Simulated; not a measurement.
Zinc-blende ZnTe was calculated with PBE (PAW).

Run with plane-wave cutoff 520 eV, 10×10×10 k mesh, scalar-relativistic PAW data made under PBE.

Computed at the level's own relaxed cell.

```yaml
crystal:
  lattice:
    - [0.00000, 3.08945, 3.08945]
    - [3.08945, 0.00000, 3.08945]
    - [3.08945, 3.08945, 0.00000]
  atoms:
    - { symbol: Zn, position: [0.00000, 0.00000, 0.00000] }
    - { symbol: Te, position: [0.75000, 0.75000, 0.75000] }
```

**Question.** Give the elastic tensor (Voigt notation, GPa, ions relaxed, in the Cartesian axes of the cell as printed).

**Answer.** 
```
   63.1    33.4    33.4     0.0     0.0     0.0
   33.4    63.1    33.4     0.0     0.0     0.0
   33.4    33.4    63.1     0.0     0.0     0.0
    0.0     0.0     0.0    29.8     0.0     0.0
    0.0     0.0     0.0     0.0    29.8     0.0
    0.0     0.0     0.0     0.0     0.0    29.8
```

Measured, for comparison: elastic constant C11 71.1 GPa, elastic constant C12 40.7 GPa, elastic constant C44 31.3 GPa (temperature not stated, not corrected to a static lattice; as tabulated in Oses et al. (2018), arXiv:1811.08464). Computed less measured: elastic constant C11 -11 %, elastic constant C12 -18 %, elastic constant C44 -4.8 %.

Static lattice: no zero-point or thermal effects.

The program is a quantum-chemistry and plane-wave code.
